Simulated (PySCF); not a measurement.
# SiNH4 (SMILES [NH][SiH3]): UB3LYP/STO-3G

What is the energy change on altering one bond length of SiNH4 at UB3LYP/STO-3G? 

The calculation is run with PySCF 2.14.0.

8 further runs of the same task are left out: 8 set aside as unsound or not needed.

## Step 1: The structure to begin with

The species is SiNH4 (6 atoms), meant as a doublet with charge 0. SMILES: `[NH][SiH3]`. Geometry: relaxed at PBE0-D4/def2-TZVP.

Bond lengths: N1–Si2 1.753 Å, N1–H3 1.023 Å, Si2–H4 1.491 Å, Si2–H5 1.491 Å, Si2–H6 1.481 Å. Angles: N1–Si2–H4 110.8°, N1–Si2–H5 109.1°, N1–Si2–H6 109.3°, Si2–N1–H3 111.9°, H4–Si2–H5 108.6°, H4–Si2–H6 109.5°, H5–Si2–H6 109.5°.

## Step 2: A single-point energy at UB3LYP/STO-3G

The input, mol.xyz:

```xyz
6

N      0.592100    -0.835200     0.909500
Si    -0.203700     0.347600    -0.110000
H      0.922800    -1.640700     0.372700
H     -1.310600    -0.282300    -0.885500
H      0.789500     0.911800    -1.068900
H     -0.748100     1.434800     0.736200
```

The input, job.py:

```python
# [NH][SiH3]
from pyscf import gto, dft

mol = gto.Mole()
mol.atom = 'mol.xyz'
mol.basis = 'sto-3g'
mol.max_memory = 1860
mol.spin = 1
mol.verbose = 4
mol.build()

mf = dft.UKS(mol, xc='b3lyp')
mf.grids.level = 5
mf.conv_tol = 1e-10
mf.kernel()
if not mf.converged:
    mf = mf.newton().run(mf.mo_coeff, mf.mo_occ)

e_final = mf.e_tot
print(f'total energy: {e_final:.8f} hartree')
```

Started as:

```
OMP_NUM_THREADS=1 python job.py
```

What it wrote:

```text
PySCF version 2.14.0

[INPUT] num. atoms = 6
[INPUT] num. electrons = 25
[INPUT] charge = 0
[INPUT] spin (= nelec alpha-beta = 2S) = 1
[INPUT] symmetry False subgroup None
[INPUT] Mole.unit = angstrom
[INPUT] Symbol           X                Y                Z      unit          X                Y                Z       unit  Magmom
[INPUT]  1 N      0.592100000000  -0.835200000000   0.909500000000 AA    1.118906838355  -1.578299259237   1.718705910292 Bohr   0.0
[INPUT]  2 Si    -0.203700000000   0.347600000000  -0.110000000000 AA   -0.384937211574   0.656868800899  -0.207869873702 Bohr   0.0
[INPUT]  3 H      0.922800000000  -1.640700000000   0.372700000000 AA    1.743839267749  -3.100473652574   0.704300926625 Bohr   0.0
[INPUT]  4 H     -1.310600000000  -0.282300000000  -0.885500000000 AA   -2.476675058855  -0.533469684965  -1.673352483302 Bohr   0.0
[INPUT]  5 H      0.789500000000   0.911800000000  -1.068900000000 AA    1.491938775344   1.723052280378  -2.019928254548 Bohr   0.0
[INPUT]  6 H     -0.748100000000   1.434800000000   0.736200000000 AA   -1.413704113787   2.711379043526   1.391216372905 Bohr   0.0

nuclear repulsion = 56.6744251402679
number of shells = 12
number of NR pGTOs = 54
number of NR cGTOs = 18
basis = sto-3g
ecp = {}

******** <class 'pyscf.dft.uks.UKS'> ********
method = UKS
initial guess = minao
damping factor = 0
level_shift factor = 0
DIIS = <class 'pyscf.scf.diis.CDIIS'>
diis_start_cycle = 1
diis_space = 8
diis_damp = 0
SCF conv_tol = 1e-10
SCF conv_tol_grad = None
SCF max_cycles = 50
direct_scf = True
direct_scf_tol = 1e-13
number electrons alpha = 13  beta = 12
XC library pyscf.dft.libxc version 7.0.0
    S. Lehtola, C. Steigemann, M. J.T. Oliveira, and M. A.L. Marques.,  SoftwareX 7, 1–5 (2018)
XC functionals = b3lyp
    P. J. Stephens, F. J. Devlin, C. F. Chabalowski, and M. J. Frisch.,  J. Phys. Chem. 98, 11623 (1994)
radial grids:
    Treutler-Ahlrichs [JCP 102, 346 (1995); DOI:10.1063/1.469408] (M4) radial grids

becke partition: Becke, JCP 88, 2547 (1988); DOI:10.1063/1.454033
pruning grids: <function nwchem_prune>
grids dens level: 5
symmetrized grids: False
atomic radii adjust function: <function treutler_atomic_radii_adjust>
small_rho_cutoff = 0
Set gradient conv threshold to 1e-05
tot grids = 179832
init E= -342.205740109674
[... the frontier-level lines of each cycle are left out ...]


cycle= 1 E= -342.433210260475  delta_E= -0.227  |g|= 0.257  |ddm|= 1.94
cycle= 2 E= -342.44224468783  delta_E= -0.00903  |g|= 0.253  |ddm|= 0.808
cycle= 3 E= -342.490040558598  delta_E= -0.0478  |g|= 0.00888  |ddm|= 0.44
cycle= 4 E= -342.490202781727  delta_E= -0.000162  |g|= 0.00345  |ddm|= 0.0305
cycle= 5 E= -342.490215598169  delta_E= -1.28e-05  |g|= 0.00114  |ddm|= 0.00852
cycle= 6 E= -342.490217579095  delta_E= -1.98e-06  |g|= 0.00023  |ddm|= 0.00359
cycle= 7 E= -342.490217675589  delta_E= -9.65e-08  |g|= 5.03e-05  |ddm|= 0.000956
cycle= 8 E= -342.49021767925  delta_E= -3.66e-09  |g|= 1.01e-05  |ddm|= 0.000162
cycle= 9 E= -342.490217679541  delta_E= -2.91e-10  |g|= 3.44e-06  |ddm|= 4.74e-05
cycle= 10 E= -342.490217679628  delta_E= -8.75e-11  |g|= 1.53e-06  |ddm|= 3.06e-05
Extra cycle  E= -342.490217679647  delta_E= -1.86e-11  |g|= 9.73e-07  |ddm|= 1.16e-05
converged SCF energy = -342.490217679647  <S^2> = 0.7525996  2S+1 = 2.0025979
total energy: -342.49021768 hartree
```

Wall time 5.4 s (1 thread of Intel Xeon Platinum 8375C at 2.90GHz (Ice Lake), shared host); peak memory 0.2 GiB.

## Step 3: The distorted shape

The input, mol.xyz:

```xyz
6

N      1.920353    -0.079336     1.840081
Si     1.124553     1.103464     0.820581
H      2.251053    -0.884836     1.303281
H     -1.310600    -0.282300    -0.885500
H      2.117753     1.667664    -0.138319
H      0.580153     2.190664     1.666781
```

The input, calc.py:

```python
from pyscf import gto, dft

mol = gto.Mole()
mol.atom = 'mol.xyz'
mol.spin = 1
mol.max_memory = 1860
mol.verbose = 3
mol.charge = 0
mol.basis = 'sto-3g'
mol.build()

ks = dft.UKS(mol, xc='b3lyp')
ks.conv_tol = 1e-10
ks.grids.level = 5
ks.kernel()
if not ks.converged:
    ks = ks.newton().run(ks.mo_coeff, ks.mo_occ)

etot = ks.e_tot
print(f'total energy: {etot:.8f} hartree')
```

Started as:

```
OMP_NUM_THREADS=1 python calc.py
```

What it wrote:

```text
converged SCF energy = -342.314844090067  <S^2> = 0.75589911  2S+1 = 2.0058904
total energy: -342.31484409 hartree
```

Run time: 7.5 s. Hardware: 1 thread of Intel Xeon Platinum 8375C at 2.90GHz (Ice Lake), shared host; peak memory 0.2 GiB.

## Step 4: Results

Level: UB3LYP/STO-3G.

| quantity | value |
| --- | --- |
| first shape: total energy | -342.49022 Eh |
| first shape: dipole moment | 1.51 D |
| first shape: HOMO energy (highest over α and β) | -3.96 eV |
| first shape: LUMO energy (lowest over α and β) | 0.68 eV |
| first shape: ⟨S²⟩ | 0.753 |
| distorted shape: total energy | -342.31484 Eh |
| distorted shape: dipole moment | 2.18 D |
| distorted shape: HOMO energy (highest over α and β) | -3.12 eV |
| distorted shape: LUMO energy (lowest over α and β) | 0.20 eV |
| distorted shape: ⟨S²⟩ | 0.756 |
| energy change with the Si2–H4 bond stretched from 1.491 to 3.280 Å | 4.772 eV |

With the Si2–H4 bond stretched from 1.491 to 3.280 Å the energy rises by 4.77 eV (110 kcal/mol). The first shape isn't relaxed at this level, so the change isn't measured from a minimum. The minimal basis adds a large error of its own. Mulliken charges (first shape) run from -0.40 on N1 to +0.64 on Si2; they depend strongly on the basis.
